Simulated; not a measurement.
# Se, first-principles data

Se:
```xyz
3
Lattice="4.5057 0.0000 0.0000 -2.2529 3.9021 0.0000 0.0000 0.0000 4.9913" Properties=species:S:1:pos:R:3 pbc="T T T"
Se     0.9781     0.0000     4.1594
Se    -0.4891     0.8471     0.8319
Se     1.7638     3.0550     2.4957
```

Space group P3_121 (No. 152), trigonal Se type; conventional cell a = b = 4.506 Å, c = 4.991 Å, α = β = 90.00°, γ = 120.00°.

Method: the unnamed program at the r²SCAN level (PAW). Geometry: relaxed at this level of theory. Other levels are named where they apply.

### Cell and energy

```json
{
 "volume_per_atom": "29.25 Å³",
 "density": "4.48 g/cm³"
}
```

### Electronic structure

```json
{
 "band_gap": "1.33 eV (indirect)",
 "valence_band_maximum": "at L",
 "conduction_band_minimum": "at H (2 equivalent valleys)",
 "smallest_direct_gap_on_the_standard_path": "1.54 eV"
}
```

### Mechanics

```json
{
 "Bulk modulus (Birch–Murnaghan fit)": "8.6 GPa",
 "Pressure derivative B′": "8.6",
 "Elastic constants (relaxed ions, GPa)": "C11 = 12.9, C12 = 5.1, C13 = 13.3, C14 = 4.8, C33 = 80.0, C44 = 13.7",
 "mechanical_stability": "stable (all eigenvalues of C positive)",
 "Piezoelectric stress constants (proper, relaxed ions, C/m²)": "e11 = -0.36, e12 = e26 = 0.36"
}
```

Measured values beside these (the calculation is for a static lattice, so differences also hold thermal and zero-point effects unless the basis says static lattice):

```tsv
quantity	measured	r²SCAN	basis and source
gap (eV)	1.95	1.33 (no spin–orbit coupling)	optical gap; temperature not stated; as given in Hadeel Moustafa, Jiban Kangsabanik, Fabian Bertoldo et al., Physical Review Materials (2024), arXiv:2306.05092
```

Symmetry was held in the r²SCAN relaxation. A crystal of weakly bound chains computed without a dispersion correction: the cell and the soft elastic constants depend strongly on that. Spin–orbit coupling is left out wherever it is not named.

Potentials: the later of the program's two PAW sets.
